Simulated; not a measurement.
**NH3F (doublet): inputs that go wrong at distance N1–H4 along a hydrogen transfer = 1.504 Å**

2 inputs are run for NH3F (doublet) as typed; the log has to tell whether the result can be used and what must change.

Program: an electronic-structure code, Gaussian basis. Level of theory: the settings change from run to run. These are calculated values, not measurements.

### 1 The system

The geometry derives from fragments relaxed apart (PBE0/def2-TZVP) and kept rigid, so it is no stationary point. A hydrogen atom is moved between rigid fragments.

5 atoms, charge 0, spin multiplicity 2.

Atoms are counted from 1 here; the program's logs count them from 0.

Bond lengths: N1–H2 1.012 Å, N1–H3 1.012 Å, H4–F5 0.982 Å. Angles: H2–N1–H3 107.1°.

Coordinates:

```
N    -1.3363   -0.0158   -0.0246
H    -1.6336    0.9520   -0.0246
H    -1.6336   -0.4181    0.8556
H     0.1677   -0.0158   -0.0246
F     1.1497   -0.0158   -0.0246
```

### 2 Input 1

in.yaml reads:

```yaml
crystal:
  periodic: [false, false, false]
  atoms:
    - {symbol: N, position_ang: [-1.336334, -0.015822, -0.024626]}
    - {symbol: H, position_ang: [-1.633614, 0.952012, -0.024625]}
    - {symbol: H, position_ang: [-1.633614, -0.418121, 0.855634]}
    - {symbol: H, position_ang: [0.167666, -0.015821, -0.024626]}
    - {symbol: F, position_ang: [1.149666, -0.015821, -0.024626]}
basis:
  gaussian: {orbitals: def2-SVPD, point_charges: [{charge: 0.50, position_ang: [5.499, 0.360, -0.779]}]}
correlation: {method: fic_mrcisd_q, electrons: valence, active_space: {window: {electrons: 3, orbitals: 3}}}
magnetization: {spin_polarized: true, initial_magnetization: 1}
```

Started as:

```bash
$ dft run in.yaml --threads 1 --pin off --events-out ev --progress --plain --max-ram 2393MiB
```

The log of the run:

```text
Error: invalid value for `correlation.active_space`: it starts from restricted Hartree–Fock orbitals; set hamiltonian.xc: hf without magnetization.spin_polarized
```

It took 0.03 s on 1 thread of Arm Neoverse V1, shared host.

What is wrong: The run was refused. An active space is asked on unrestricted orbitals. To mend it, drop spin_polarized: true.

### 3 Input 2

in.yaml reads:

```yaml
crystal:
  periodic: [false, false, false]
  atoms:
    - {symbol: N, position_ang: [-1.336334, -0.015822, -0.024626]}
    - {symbol: H, position_ang: [-1.633614, 0.952012, -0.024625]}
    - {symbol: H, position_ang: [-1.633614, -0.418121, 0.855634]}
    - {symbol: H, position_ang: [0.167666, -0.015821, -0.024626]}
    - {symbol: F, position_ang: [1.149666, -0.015821, -0.024626]}
basis:
  gaussian: {orbitals: cc-pVDZ}
magnetization: {spin_polarized: false, initial_magnetization: 1}
correlation: {method: ccsd_t, frozen_orbitals: {"N": 9}}
accuracy: high
output: {forces: true}
```

The command is unchanged.

The log of the run:

```text
Functional definition: HF
  name "HF"
  cite "Fock, Z. Phys. 61, 126 (1930) doi:10.1007/BF01340294"
  parent pbe
  exchange = exact_x
  correlation = 0
Error: "frozen_orbitals" has no count for H
```

It took 0.06 s on 1 thread of Arm Neoverse V1, shared host.

**Diagnosis.** The run was refused. The frozen-orbital counts are incomplete or too large. To mend it, leave frozen_orbitals out, or give each element a count that its core has.

### 4 Summary

| input | level | ended | cause | time |
| --- | --- | --- | --- | --- |
| 1 | MRCISD+Q(3,3)/def2-SVPD | refused | an active space is asked on unrestricted orbitals | 0.03 s |
| 2 | CCSD(T) on ROHF/cc-pVDZ | refused | the frozen-orbital counts are incomplete or too large | 0.06 s |

2 refused.
